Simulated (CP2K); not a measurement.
# CH3N (methanimine): SVWN5/cc-pVTZ

What is the vertical ionisation energy of CH3N (methanimine) at SVWN5/cc-pVTZ? 

The calculation is run with CP2K 2026.2.

1 further run of the same task is left out (set aside as unsound or not needed).

**Experimental background.**

From NIST CCCBDB, for the gas: dipole moment 2 D.

The runs below are set against these values where they give the same quantity.

## (1) Starting point

CH3N: 5 atoms, total charge 0, spin state singlet. SMILES: `C=N`. Geometry: relaxed at PBE0-D4/def2-TZVP.

Bond lengths: C1–N2 1.261 Å, C1–H3 1.096 Å, C1–H4 1.092 Å, N2–H5 1.021 Å. Angles: C1–N2–H5 111.0°, N2–C1–H3 124.9°, N2–C1–H4 118.8°, H3–C1–H4 116.3°.

## (2) The energy at SVWN5/cc-pVTZ

File calc.inp:

```
&FORCE_EVAL
  METHOD Quickstep
  &DFT
    BASIS_SET_FILE_NAME ./cc_pvtz.basis
    POTENTIAL_FILE_NAME POTENTIAL
    &QS
      METHOD GAPW
      EPS_DEFAULT 1.0E-10
    &END
    &MGRID
      CUTOFF 280
      REL_CUTOFF 50
      NGRIDS 4
    &END
    &POISSON
      PERIODIC NONE
      POISSON_SOLVER MULTIPOLE
    &END
    &SCF
      SCF_GUESS ATOMIC
      EPS_SCF 1.0E-07
      MAX_SCF 100
      ADDED_MOS 10
      &DIAGONALIZATION
        ALGORITHM STANDARD
      &END
      &MIXING
        METHOD DIRECT_P_MIXING
        ALPHA 0.4
      &END
    &END
    &XC
      &XC_FUNCTIONAL
        &LDA_X
        &END
        &LDA_C_VWN
        &END
      &END
    &END
    &PRINT
      &MOMENTS
        PERIODIC F
        REFERENCE COM
        MAX_MOMENT 1
      &END
      &MO ON
        ENERGIES T
        OCCUPATION_NUMBERS T
        NDIGITS 6
        &EACH
          QS_SCF 0
        &END
        ADD_LAST NUMERIC
      &END
      &LOWDIN ON
      &END
      &HIRSHFELD OFF
      &END
    &END
  &END
  &SUBSYS
    &CELL
      ABC 8.7 9.8 7.6
      PERIODIC NONE
    &END
    &COORD
      C      4.546300     4.447050     3.779600
      N      5.206700     5.487850     3.515700
      H      3.493300     4.432950     4.084300
      H      5.041000     3.476650     3.705400
      H      4.630200     6.323350     3.623000
    &END
    &KIND C
      BASIS_SET cc-pVTZ
      POTENTIAL ALL
      LEBEDEV_GRID 194
      RADIAL_GRID 100
    &END
    &KIND N
      BASIS_SET cc-pVTZ
      POTENTIAL ALL
      LEBEDEV_GRID 194
      RADIAL_GRID 100
    &END
    &KIND H
      BASIS_SET cc-pVTZ
      POTENTIAL ALL
      LEBEDEV_GRID 194
      RADIAL_GRID 100
    &END
  &END
&END
&GLOBAL
  PROJECT calc
  RUN_TYPE ENERGY
  PRINT_LEVEL MEDIUM
&END
```

Run with:

```
$ OMP_NUM_THREADS=1 cp2k.psmp -i calc.inp > calc.out 2>&1
```

Log, cut to the lines that bear on the results:

```text
CP2K| version string:                                       CP2K version 2026.2
[...]
 GLOBAL| Method name                                                        CP2K
[...]
 GLOBAL| Run type                                                         ENERGY
[...]
 DFT| Spin restricted Kohn-Sham (RKS) calculation                            RKS
 DFT| Multiplicity                                                             1
[...]
 DFT| Charge                                                                   0
[...]
 FUNCTIONAL| LDA_X:
[...]
 FUNCTIONAL| LDA_C_VWN:
[...]
 QS| Method:                                                                GAPW
[...]
 QS| Density cutoff [a.u.]:                                                140.0
[...]
 QS| Relative density cutoff [a.u.]:                                        25.0
[...]
                             - Atoms:                                          5
[...]
                             - Spherical basis functions:                    102
[...]
 Number of electrons:                                                         16
[...]
     1 P_Mix/Diag. 0.40E+00    0.4     1.17287606       -94.0350155448 -9.40E+01
[...]
    15 DIIS/Diag.  0.16E-07    0.4     0.00000003       -93.8350956664  7.11E-14
  *** SCF run converged in    15 steps ***
[...]
  Overlap energy of the core charge distribution:               0.00000431092490
  Self energy of the core charge distribution:                -81.14374523884399
  Core Hamiltonian energy:                                    -13.16305869178723
  Hartree energy:                                              29.56779304287179
  Exchange-correlation energy:                                 -5.35978747445522
[...]
                     Mulliken Population Analysis
 #  Atom  Element  Kind  Atomic population                           Net charge
       1     C        1          6.126024                             -0.126024
       2     N        2          7.209665                             -0.209665
       3     H        3          0.926259                              0.073741
       4     H        3          0.885635                              0.114365
       5     H        3          0.852416                              0.147584
 # Total charge                             16.000000                 -0.000000
[...]
  Dipole moment [Debye]
    X= -0.1800624E+01 Y= -0.3392563E+00 Z=  0.5471110E+00  Total=      1.9122430
 ENERGY| Total FORCE_EVAL ( QS ) energy [hartree]            -93.835095666424920
[...]
```

It took 6.6 s on 1 thread of Arm Neoverse V1, shared host; peak memory 0.39 GiB.

## (3) The doublet cation at the same level

File molecule.xyz:

```xyz
5

C     -0.037200    -0.386500     0.038000
N      0.623200     0.654300    -0.225900
H     -1.090200    -0.400600     0.342700
H      0.457500    -1.356900    -0.036200
H      0.046700     1.489800    -0.118600
```

File calc.inp:

```
&global
  project_name calc
  run_type ENERGY
  print_level MEDIUM
&end global

&force_eval
  method Quickstep
  &dft
    basis_set_file_name ./cc_pvtz.basis
    potential_file_name POTENTIAL
    charge 1
    multiplicity 2
    spin_polarized T
    &qs
      method GAPW
      eps_default 1.0E-10
    &end qs
    &mgrid
      cutoff 280
      rel_cutoff 50
      ngrids 4
    &end mgrid
    &poisson
      periodic NONE
      poisson_solver MULTIPOLE
    &end poisson
    &scf
      scf_guess ATOMIC
      eps_scf 1.0E-06
      max_scf 50
      &ot
        minimizer DIIS
        preconditioner FULL_SINGLE_INVERSE
      &end ot
      &outer_scf
        eps_scf 1.0E-06
        max_scf 10
      &end outer_scf
    &end scf
    &xc
      &xc_functional
        &lda_x
        &end lda_x
        &lda_c_vwn
        &end lda_c_vwn
      &end xc_functional
    &end xc
    &print
      &moments
        periodic F
        reference COM
        max_moment 1
      &end moments
      &mo_cubes
        nlumo 5
        nhomo -1
        write_cube F
      &end mo_cubes
      &lowdin ON
      &end lowdin
      &hirshfeld OFF
      &end hirshfeld
    &end print
  &end dft
  &subsys
    &cell
      abc 8.7 9.8 7.6
      periodic NONE
    &end cell
    &topology
      coord_file_name molecule.xyz
      coord_file_format XYZ
      &center_coordinates
      &end center_coordinates
    &end topology
    &kind C
      basis_set cc-pVTZ
      potential ALL
      lebedev_grid 194
      radial_grid 100
    &end kind
    &kind N
      basis_set cc-pVTZ
      potential ALL
      lebedev_grid 194
      radial_grid 100
    &end kind
    &kind H
      basis_set cc-pVTZ
      potential ALL
      lebedev_grid 194
      radial_grid 100
    &end kind
  &end subsys
&end force_eval
```

Run with:

```
$ OMP_NUM_THREADS=1 cp2k.psmp -i calc.inp > calc.out 2>&1
```

Log, cut to the lines that bear on the results:

```text
CP2K| version string:                                       CP2K version 2026.2
[...]
 GLOBAL| Method name                                                        CP2K
[...]
 GLOBAL| Run type                                                         ENERGY
[...]
 DFT| Spin unrestricted (spin-polarized) Kohn-Sham calculation               UKS
 DFT| Multiplicity                                                             2
[...]
 DFT| Charge                                                                   1
[...]
 FUNCTIONAL| LDA_X:
[...]
 FUNCTIONAL| LDA_C_VWN:
[...]
 QS| Method:                                                                GAPW
[...]
 QS| Density cutoff [a.u.]:                                                140.0
[...]
 QS| Relative density cutoff [a.u.]:                                        25.0
[...]
                             - Atoms:                                          5
[...]
                             - Spherical basis functions:                    102
[...]
 Number of electrons:                                                          8
[...]
     1 OT DIIS     0.80E-01    0.7     0.32139003       -83.3226954561 -8.33E+01
[...]
     8 OT DIIS     0.80E-01    0.7     0.00000082       -93.4469838749 -1.11E-10
  *** SCF run converged in     8 steps ***
[...]
  Overlap energy of the core charge distribution:               0.00000431092490
  Self energy of the core charge distribution:                -81.14374523884399
  Core Hamiltonian energy:                                    -13.56129726841290
  Hartree energy:                                              30.01372448713542
  Exchange-correlation energy:                                 -5.01419501738807
[...]
                     Mulliken Population Analysis
 #  Atom  Element  Kind  Atomic population (alpha,beta) Net charge  Spin moment
       1     C        1         2.961255     2.958499     0.080245     0.002756
       2     N        2         3.789393     3.040264     0.170342     0.749129
       3     H        3         0.437087     0.318840     0.244073     0.118246
       4     H        3         0.417726     0.339196     0.243078     0.078529
       5     H        3         0.394539     0.343199     0.262261     0.051340
 # Total charge and spin        8.000000     7.000000     1.000000     1.000000
[...]
 HOMO - LUMO gap [eV] :    2.281365
 ENERGY| Total FORCE_EVAL ( QS ) energy [hartree]            -93.446983874904546
[...]
```

Wall time 1.9 min (1 thread of Arm Neoverse V1, shared host); peak memory 0.42 GiB.

## (4) Results

Level: SVWN5/cc-pVTZ.

```
                                          quantity         value
                        singlet CH3N: total energy  -93.83510 Eh
                       singlet CH3N: dipole moment        1.91 D
                         singlet CH3N: HOMO energy      -6.18 eV
                         singlet CH3N: LUMO energy      -1.77 eV
                       singlet CH3N: HOMO–LUMO gap       4.41 eV
                      doublet cation: total energy  -93.44698 Eh
doublet cation: HOMO energy (highest over α and β)     -16.58 eV
 doublet cation: LUMO energy (lowest over α and β)     -14.94 eV
                              doublet cation: ⟨S²⟩         0.755
vertical ionisation energy (to the doublet cation)     10.561 eV
```

In words: The vertical ionisation energy comes to 10.56 eV (1019 kJ/mol). The negative HOMO energy of the first species, 6.18 eV, lies 4.39 eV below that difference. At SVWN5/cc-pVTZ: The measured dipole moment is 2.00 D (NIST CCCBDB); the computed value is 0.09 D (4 %) too low.
